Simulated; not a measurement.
## Zinc-blende InAs: properties by level of theory

Reference values: lattice constant a 6.047 Å (measured, static lattice: zero-point anharmonic expansion removed; as tabulated in Mejia-Rodriguez and Trickey (2018), arXiv:1807.09216); bulk modulus 58.6 GPa (measured, 0 K value with the zero-point phonon effect removed; as tabulated in Mejia-Rodriguez and Trickey (2018), arXiv:1807.09216); cohesive energy 3.08 eV/atom (measured, static lattice: zero-point vibration energy added, our sources range from 3.08 to 3.25; as tabulated in Mejia-Rodriguez and Trickey (2018), arXiv:1807.09216); band gap 0.44 eV (measured, zero-point shift of 0.02 eV (the table's estimate, ZP (est)) added back here, E0, Γ; inputs from arXiv:2302.06325).

```
level (code)         equilibrium lattice constant a (Å)  bulk modulus B0 (GPa)  cohesive energy (eV/atom)  band gap (eV)
-------------------  ----------------------------------  ---------------------  -------------------------  -------------
BLYP                                     6.315                   39.5                        [?]           0.00
PBEsol                                   6.087                   55.7                        [?]           0.00
PBE-D3(BJ)                                 [?]                    [?]                        [?]           0.00
rVV10                                    6.216                    [?]                       3.17           0.00
PBE0                                     6.101                   59.3                        [?]            [?]
r²SCANh                                  6.090                   60.4                       2.99            [?]
```

Question: Fill in the missing entries.

Answer: 
- BLYP, cohesive energy (eV/atom): 2.50
- PBEsol, cohesive energy (eV/atom): 3.27
- PBE-D3(BJ), equilibrium lattice constant a (Å): 6.111
- PBE-D3(BJ), bulk modulus B0 (GPa): 53.9
- PBE-D3(BJ), cohesive energy (eV/atom): 3.19
- rVV10, bulk modulus B0 (GPa): 47.8
- PBE0, cohesive energy (eV/atom): 2.89
- PBE0, band gap (eV): 1.01
- r²SCANh, band gap (eV): 0.52

Differences from the reference values (errors of the level alone only where the reference is corrected to a static lattice):

| level | lattice constant a (%) | bulk modulus (%) |
|---|---|---|
| BLYP | +4.43 | -33 |
| PBEsol | +0.66 | -4.9 |
| PBE-D3(BJ) | +1.06 | -8.0 |
| rVV10 | +2.79 | -18.4 |
| PBE0 | +0.89 | +1.2 |
| r²SCANh | +0.71 | +3.1 |

Nearest: lattice constant a, PBEsol or r²SCANh; bulk modulus, not ranked (one source).

Computed values are for a static lattice. Spin–orbit coupling is included only where a level's name says +SOC; with heavier elements it mostly lowers gaps and can invert bands. A gap of zero means that the bands touch or overlap; how far they overlap is not shown.  Band gaps are at the measured cell; PBE-D3(BJ) at the level's own equilibrium cell; rVV10 at the level's own equilibrium cell; r²SCANh at the level's own equilibrium cell. Cutoffs and k meshes differ between the levels. The program's density-functional and Hartree–Fock values are scalar-relativistic unless marked +SOC, with PAW data made under PBE.

Caveats: the cell's volume is over a tenth larger than the published one: the level's own overestimate (BLYP). The program's density-functional and Hartree–Fock values are scalar-relativistic unless marked +SOC, with PAW data made under PBE.

Differences are worked out from the printed values.

Free atoms are spin-polarised, in the lowest state found; at levels without +SOC their spin–orbit coupling is left out.

Computed values are for the static lattice.
